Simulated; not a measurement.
Cs (bcc (W type), Im-3m), a = 5.759 Å, b = 5.759 Å, c = 5.759 Å, α = 90.00°, β = 90.00°, γ = 90.00°; the cell used has 1 atom.

Relaxed with LDA.

### Question
Which orbitals make up the states near the Fermi level in DFT-LDA with PAW potentials?

### Answer
Within 0.5 eV of the Fermi level: Cs 6s 86 %, outside the projected shells 12 %. Projections are on Löwdin-orthogonalised atomic valence shells; empty p or d shells of many metals are not among them.

### Question
Tabulate the density of states.

### Answer
States/eV per cell of 1 atom, in 0.25 eV bins, energy from the Fermi level.

```tsv
E (eV)	total	Cs 6s	Cs 5p	Cs 5s
-7.85	0.00	0.00	0.00	0.00
-7.60	0.00	0.00	0.00	0.00
-7.35	0.00	0.00	0.00	0.00
-7.10	0.00	0.00	0.00	0.00
-6.85	0.00	0.00	0.00	0.00
-6.60	0.00	0.00	0.00	0.00
-6.35	0.00	0.00	0.00	0.00
-6.10	0.00	0.00	0.00	0.00
-5.85	0.00	0.00	0.00	0.00
-5.60	0.00	0.00	0.00	0.00
-5.35	0.00	0.00	0.00	0.00
-5.10	0.00	0.00	0.00	0.00
-4.85	0.00	0.00	0.00	0.00
-4.60	0.00	0.00	0.00	0.00
-4.35	0.00	0.00	0.00	0.00
-4.10	0.00	0.00	0.00	0.00
-3.85	0.00	0.00	0.00	0.00
-3.60	0.00	0.00	0.00	0.00
-3.35	0.00	0.00	0.00	0.00
-3.10	0.00	0.00	0.00	0.00
-2.85	0.00	0.00	0.00	0.00
-2.60	0.00	0.00	0.00	0.00
-2.35	0.00	0.00	0.00	0.00
-2.10	0.00	0.00	0.00	0.00
-1.85	0.05	0.05	0.00	0.00
-1.60	0.19	0.18	0.00	0.01
-1.35	0.29	0.28	0.01	0.01
-1.10	0.39	0.37	0.01	0.00
-0.85	0.50	0.48	0.02	0.00
-0.60	0.64	0.60	0.02	0.00
-0.35	0.83	0.78	0.02	0.00
-0.10	1.26	1.15	0.02	0.00
0.15	1.36	1.18	0.02	0.00
0.40	1.30	0.96	0.01	0.01
0.65	1.55	0.51	0.00	0.01
0.90	1.40	0.04	0.00	0.00
1.15	4.19	0.03	0.00	0.00
1.40	2.71	0.05	0.00	0.00
1.65	2.87	0.05	0.00	0.00
1.90	2.15	0.07	0.00	0.00
2.15	1.53	0.08	0.00	0.00
2.40	1.11	0.07	0.00	0.00
2.65	1.45	0.05	0.00	0.00
2.90	1.73	0.05	0.00	0.00
3.15	2.26	0.06	0.00	0.00
3.40	3.50	0.11	0.00	0.00
3.65	3.41	0.05	0.00	0.00
3.90	4.34	0.03	0.00	0.00
4.15	2.91	0.02	0.00	0.00
4.40	1.44	0.03	0.00	0.00
4.65	1.47	0.04	0.00	0.00
```

Symmetry was held in the LDA relaxation. The volume lies 13 % below the measured one (static lattice; 0 K; as given in Gábor I. Csonka, John P. Perdew, Adrienn Ruzsinszky et al., Physical Review B (2009), arXiv:0903.4037). Scalar-relativistic: spin–orbit coupling is off unless named, which matters more the heavier the elements.

Potentials: the later of the program's two PAW sets.
